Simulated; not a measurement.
Property card for Zn

Zn:
```cif
data_Zn2
_chemical_formula_sum 'Zn2'
_space_group_name_H-M_alt 'P63/mmc'
_space_group_IT_number 194
_space_group_name_Hall '-P 6c 2c'
_cell_length_a 2.54940
_cell_length_b 2.54940
_cell_length_c 4.86258
_cell_angle_alpha 90.000
_cell_angle_beta 90.000
_cell_angle_gamma 120.000
loop_
_atom_site_label
_atom_site_type_symbol
_atom_site_symmetry_multiplicity
_atom_site_Wyckoff_symbol
_atom_site_fract_x
_atom_site_fract_y
_atom_site_fract_z
_atom_site_occupancy
Zn1 Zn 2 d 0.66667 0.33333 0.25000 1
```

Space group P6_3/mmc (No. 194), hcp (Mg type); conventional cell a = b = 2.549 Å, c = 4.863 Å, α = β = 90.00°, γ = 120.00°.

Method: LDA in a plane-wave PAW code. The cell and atoms are relaxed at this level. Other levels are named where they apply.

**Cell and energy**

```
Property             Result
---------------  ----------
Volume per atom    13.68 Å³
Density          7.93 g/cm³
```

**Electronic structure**

```
Property                                                                    Result
------------------------------------  --------------------------------------------
Electronic character                                             metallic (no gap)
Density of states at the Fermi level  0.19 states/eV per atom (mean over ±0.08 eV)
```

Measured values beside these (the calculation is for a static lattice, so differences also hold thermal and zero-point effects unless the basis says static lattice):

| quantity | measured | LDA | basis and source |
|---|---|---|---|
| V (Å³/atom) | 14.86 | 13.68 | static lattice; 0 K; as given in K. Lejaeghere, V. Van Speybroeck, G. Van Oost et al., Critical reviews in solid state and materials sciences (2013), arXiv:1204.2733 |

Symmetry was held in the LDA relaxation. Axis ratios of metals converge slowly with the k-mesh, so a and c are less sure than the volume.

Potentials: the earlier of the program's two PAW sets. The files were generated under PBE; for other functionals the program regenerates the frozen cores, and for LDA and PBEsol the local potential too.
